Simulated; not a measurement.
# BH₃ (triplet): one geometry, many settings at distance B1–H3 = 0.934 Å, part 2 of 2

Gaussian basis; the settings change from run to run. Earlier steps stand in the parts before.

### Step 8. NEVPT2(4,4)/def2-mTZVP

File in.yaml:

```yaml
crystal:
  periodic: [false, false, false]
  atoms:
    - {symbol: B, position_ang: [-0.103660, 0.000008, 0.103614]}
    - {symbol: H, position_ang: [0.322650, 0.539087, -0.977325]}
    - {symbol: H, position_ang: [0.466618, -0.000037, 0.843303]}
    - {symbol: H, position_ang: [0.322567, -0.539134, -0.977326]}
basis:
  gaussian: {orbitals: def2-mTZVP}
magnetization: {spin_polarized: false, initial_magnetization: 2}
correlation: {method: sc_nevpt2, electrons: all, active_space: {window: {electrons: 4, orbitals: 4}}}
```

Launch:

```bash
$ dft run in.yaml --threads 1 --pin off --events-out ev --progress --plain --max-ram 2393MiB
```

The log of the run:

```text
Functional definition: HF
  name "HF"
  cite "Fock, Z. Phys. 61, 126 (1930) doi:10.1007/BF01340294"
  parent pbe
  exchange = exact_x
  correlation = 0
284 factors; integrals over basis functions are off by at most 8.9e-4 eV
mean field evaluation 1: about -712.2579 eV, gradient 1.2e1 eV
mean field evaluation 2: about -712.2633 eV, gradient 1.2e1 eV
mean field evaluation 4: about -713.2156 eV, gradient 6.2e-1 eV
mean field evaluation 8: about -713.2180 eV, gradient 1.6e-4 eV
mean field -713.21796697 eV, -26.2102768498 hartree, gradient 1.4e-6 eV, S^2 2.000000; 0 other end points of the search recorded, 0 dependent functions left out
reference -713.21796697 eV, -26.2102768498 hartree; 5, 3 occupied and 23, 25 virtual orbitals, 284 factors
state -713.56639304 eV, -26.2230812716 hartree
state -713.56639304 eV, -26.2230812716 hartree; corrected -715.59871408 eV, -26.2977676924 hartree
state -713.49027932 eV, -26.2202841440 hartree
state -713.49027932 eV, -26.2202841440 hartree; corrected -715.50820776 eV, -26.2944416462 hartree
state -713.56639304 eV, -26.2230812716 hartree; corrected -715.59871408 eV, -26.2977676924 hartree
Total energy: -715.59871408 eV, -26.2977676924 hartree
```

Run time: 0.24 s. Hardware: 1 thread of Arm Neoverse V2, shared host.

From the report: 36 determinants; active occupations 1.98, 1.00, 1.00, 0.01.

### Step 9. MRCISD+Q(2,8)/6-31G*

in.yaml: that of step 8 with these lines changed.

```diff
@@ -8,4 +8,4 @@
 basis:
-  gaussian: {orbitals: def2-mTZVP}
+  gaussian: {orbitals: "6-31G*"}
 magnetization: {spin_polarized: false, initial_magnetization: 2}
-correlation: {method: sc_nevpt2, electrons: all, active_space: {window: {electrons: 4, orbitals: 4}}}
+correlation: {method: fic_mrcisd_q, electrons: all, active_space: {window: {electrons: 2, orbitals: 8}, states: [{multiplicity: 3, weights: [1, 1, 0.5]}], root: 0}}
```

Same command.

The log of the run:

```text
Functional definition: HF
  name "HF"
  cite "Fock, Z. Phys. 61, 126 (1930) doi:10.1007/BF01340294"
  parent pbe
  exchange = exact_x
  correlation = 0
389 factors; integrals over basis functions are off by at most 1.5e-7 eV
mean field evaluation 1: about -712.0970 eV, gradient 1.1e1 eV
mean field evaluation 2: about -712.0987 eV, gradient 1.1e1 eV
mean field evaluation 4: about -712.9438 eV, gradient 4.9e-1 eV
mean field evaluation 8: about -712.9455 eV, gradient 3.7e-4 eV
mean field -712.94546561 eV, -26.2002626095 hartree, gradient 3.2e-6 eV, S^2 2.000000; 0 other end points of the search recorded, 0 dependent functions left out
reference -712.94546561 eV, -26.2002626095 hartree; 5, 3 occupied and 16, 18 virtual orbitals, 389 factors
state -712.90338927 eV, -26.1987163323 hartree
state -705.80854180 eV, -25.9379854968 hartree
state -705.24291005 eV, -25.9171989134 hartree
contracted CI cycle   1: correlation 0.00000000 eV, 0.0000000000 hartree, residual 1.44e1 eV
contracted CI cycle   2: correlation -2.33980458 eV, -0.0859862324 hartree, residual 2.69e0 eV
contracted CI cycle   3: correlation -2.44638785 eV, -0.0899030953 hartree, residual 7.21e-1 eV
contracted CI cycle   4: correlation -2.45438297 eV, -0.0901969105 hartree, residual 1.86e-1 eV
contracted CI cycle   5: correlation -2.45489542 eV, -0.0902157427 hartree, residual 4.98e-2 eV
contracted CI cycle   6: correlation -2.45493595 eV, -0.0902172321 hartree, residual 1.42e-2 eV
contracted CI cycle   7: correlation -2.45493898 eV, -0.0902173435 hartree, residual 4.05e-3 eV
contracted CI cycle   8: correlation -2.45493922 eV, -0.0902173523 hartree, residual 1.08e-3 eV
state -712.90338927 eV, -26.1987163323 hartree; corrected -715.47009068 eV, -26.2930408695 hartree
contracted CI cycle   1: correlation 0.00000000 eV, 0.0000000000 hartree, residual 1.40e1 eV
contracted CI cycle   2: correlation -2.40913231 eV, -0.0885339793 hartree, residual 2.80e0 eV
contracted CI cycle   3: correlation -2.56981678 eV, -0.0944390248 hartree, residual 1.00e0 eV
contracted CI cycle   4: correlation -2.59653411 eV, -0.0954208685 hartree, residual 4.74e-1 eV
contracted CI cycle   5: correlation -2.60481132 eV, -0.0957250506 hartree, residual 3.47e-1 eV
contracted CI cycle   6: correlation -2.60940933 eV, -0.0958940241 hartree, residual 2.54e-1 eV
contracted CI cycle   7: correlation -2.61196301 eV, -0.0959878703 hartree, residual 1.81e-1 eV
contracted CI cycle   8: correlation -2.61314039 eV, -0.0960311381 hartree, residual 1.20e-1 eV
contracted CI cycle   9: correlation -2.61350626 eV, -0.0960445834 hartree, residual 5.42e-2 eV
contracted CI cycle  10: correlation -2.61356072 eV, -0.0960465848 hartree, residual 1.67e-2 eV
contracted CI cycle  11: correlation -2.61356547 eV, -0.0960467594 hartree, residual 5.10e-3 eV
contracted CI cycle  12: correlation -2.61356594 eV, -0.0960467767 hartree, residual 1.68e-3 eV
contracted CI cycle  13: correlation -2.61356600 eV, -0.0960467789 hartree, residual 6.03e-4 eV
state -705.80854180 eV, -25.9379854968 hartree; corrected -708.69872067 eV, -26.0441976112 hartree
contracted CI cycle   1: correlation 0.00000000 eV, 0.0000000000 hartree, residual 1.43e1 eV
contracted CI cycle   2: correlation -2.47924307 eV, -0.0911105024 hartree, residual 2.88e0 eV
contracted CI cycle   3: correlation -2.64042347 eV, -0.0970337728 hartree, residual 9.48e-1 eV
contracted CI cycle   4: correlation -2.65754582 eV, -0.0976630075 hartree, residual 2.96e-1 eV
contracted CI cycle   5: correlation -2.65934699 eV, -0.0977291993 hartree, residual 1.22e-1 eV
contracted CI cycle   6: correlation -2.65971797 eV, -0.0977428327 hartree, residual 5.86e-2 eV
contracted CI cycle   7: correlation -2.65982626 eV, -0.0977468122 hartree, residual 3.52e-2 eV
contracted CI cycle   8: correlation -2.65985792 eV, -0.0977479756 hartree, residual 1.70e-2 eV
contracted CI cycle   9: correlation -2.65986435 eV, -0.0977482121 hartree, residual 6.91e-3 eV
contracted CI cycle  10: correlation -2.65986547 eV, -0.0977482533 hartree, residual 3.00e-3 eV
contracted CI cycle  11: correlation -2.65986566 eV, -0.0977482601 hartree, residual 1.18e-3 eV
state -705.24291005 eV, -25.9171989134 hartree; corrected -708.08320704 eV, -26.0215779025 hartree
Total energy: -715.47009068 eV, -26.2930408695 hartree
```

Wall time 2.2 s (1 thread of Arm Neoverse V2, shared host).

From the report: 32 determinants; active occupations (of the averaged states) 0.97, 0.43, 0.43, 0.17, 0.00, 0.00, 0.00, 0.00.

### Step 10. CCSD(T) on ROHF/6-31G

File in.yaml:

```yaml
crystal:
  periodic: [false, false, false]
  atoms:
    - {symbol: B, position_ang: [-0.103660, 0.000008, 0.103614]}
    - {symbol: H, position_ang: [0.322650, 0.539087, -0.977325]}
    - {symbol: H, position_ang: [0.466618, -0.000037, 0.843303]}
    - {symbol: H, position_ang: [0.322567, -0.539134, -0.977326]}
basis:
  gaussian: {orbitals: 6-31G, fitting: {mean_field: def2-universal-jkfit}}
magnetization: {spin_polarized: false, initial_magnetization: 2}
correlation: {method: ccsd_t, electrons: outside_noble_gas}
scf: {lower_state_search: light}
output: {forces: true}
```

The command is unchanged.

The log of the run:

```text
Functional definition: HF
  name "HF"
  cite "Fock, Z. Phys. 61, 126 (1930) doi:10.1007/BF01340294"
  parent pbe
  exchange = exact_x
  correlation = 0
129 factors; integrals over basis functions are off by at most 6.5e-2 eV
mean field evaluation 1: about -711.7476 eV, gradient 1.1e1 eV
mean field evaluation 2: about -712.5182 eV, gradient 2.1e0 eV
mean field evaluation 4: about -712.5540 eV, gradient 8.0e-2 eV
mean field evaluation 8: about -712.5182 eV, gradient 2.1e0 eV
mean field -712.55409846 eV, -26.1858801319 hartree, gradient 2.1e-6 eV, S^2 2.000000; 0 other end points of the search recorded, 0 dependent functions left out
mean field evaluation 16: about -712.5848 eV, gradient 5.0e-4 eV
1 core orbitals not correlated: weight in the atoms' cores, before any rotation towards them, 1.000 or more for the frozen orbitals, at most 0.000 for the correlated occupied ones
reference -712.55409846 eV, -26.1858801319 hartree; 4, 2 occupied and 10, 12 virtual orbitals, 129 factors
second order -1.30046551 eV of doubles, -0.01845685 eV of singles
cycle   1  -1.62669454 eV  change   -3.1e-1 eV  update   4.0e-2
cycle   2  -1.75378765 eV  change   -1.3e-1 eV  update   1.6e-2
cycle   3  -1.75901353 eV  change   -5.2e-3 eV  update   4.0e-3
cycle   4  -1.75980454 eV  change   -7.9e-4 eV  update   8.6e-4
cycle   5  -1.75951493 eV  change    2.9e-4 eV  update   1.9e-4
cycle   6  -1.75959875 eV  change   -8.4e-5 eV  update   5.1e-5
cycle   7  -1.75960739 eV  change   -8.6e-6 eV  update   1.6e-5
cycle   8  -1.75959852 eV  change    8.9e-6 eV  update   4.9e-6
cycle   9  -1.75960214 eV  change   -3.6e-6 eV  update   1.2e-6
perturbative correction -0.02320216 eV, -0.0008526635 hartree
the calculation of the forces begins
Total energy: -714.33690276 eV, -26.2513969814 hartree
Atom 0 at    -0.103660     0.000008     0.103614 Å, force    -8.094932     0.000636   -10.114175 eV/Å
Atom 1 at     0.322650     0.539087    -0.977325 Å, force     0.043959     0.076734    -0.207619 eV/Å
Atom 2 at     0.466618    -0.000037     0.843303 Å, force     8.007026    -0.000630    10.529413 eV/Å
Atom 3 at     0.322567    -0.539134    -0.977326 Å, force     0.043947    -0.076740    -0.207619 eV/Å
Dipole moment:     0.186752    -0.000014    -0.229564 e Å
```

It took 0.18 s on 1 thread of Arm Neoverse V2, shared host.

From the report: correlation -1.7828 eV; T1 0.012; largest double amplitude 0.04.

### Step 11. All runs side by side

Where basis and cores are those of an earlier FCI/cc-pVDZ run (-716.1221 eV), and the state is the same kind, the miss against it is given.

| level | correlated | functions | energy (eV) | from FCI (meV) | time |
| --- | --- | --- | --- | --- | --- |
| CASSCF(6,4)/cc-pVDZ (lowest root of an average, relativity set) |  | 29 | -712.7960 |  | 0.09 s |
| MP2 on ROHF/cc-pVDZ | outside noble gas | 29 | -715.4929 | 629.2 | 0.12 s |
| CASCI(2,8)/cc-pVDZ |  | 29 | -713.1687 | 2953.4 | 0.06 s |
| CASSCF(4,3)/6-31G* |  | 21 | -712.9453 |  | 0.09 s |
| NEVPT4(SD)(6,6)/cc-pVDZ | outside noble gas | 29 | -716.0586 | 63.5 | 0.54 s |
| CCSDT(Q)/B/cc-pVDZ (on PBE orbitals) | outside noble gas | 29 | -716.0987 | 23.4 | 2.4 s |
| NEVPT2(4,4)/def2-mTZVP | all | 28 | -715.5987 |  | 0.24 s |
| MRCISD+Q(2,8)/6-31G* (lowest root of an average) | all | 21 | -715.4701 |  | 2.2 s |
| CCSD(T) on ROHF/6-31G | outside noble gas | 15 | -714.3369 |  | 0.18 s |

### Step 12. Results

What follows sums up all 2 parts.

```
quantity                                        value
    runs                                            9
quickest                   CASCI(2,8)/cc-pVDZ, 0.06 s
 slowest  CCSDT(Q)/B/cc-pVDZ (on PBE orbitals), 2.4 s
```

**Reading.** Total energies in different bases, with other cores or another treatment of relativity can't be set against each other. CCSDT(Q)/B/cc-pVDZ (on PBE orbitals) took 39 times as long as CASCI(2,8)/cc-pVDZ; the jobs differ in more than the method. Among the correlated runs with a miss given, it spans +23 to +629 meV. Hartree-Fock, CASSCF and CASCI lack dynamic correlation by design. Cores frozen from Kohn-Sham orbitals shift the total energy.
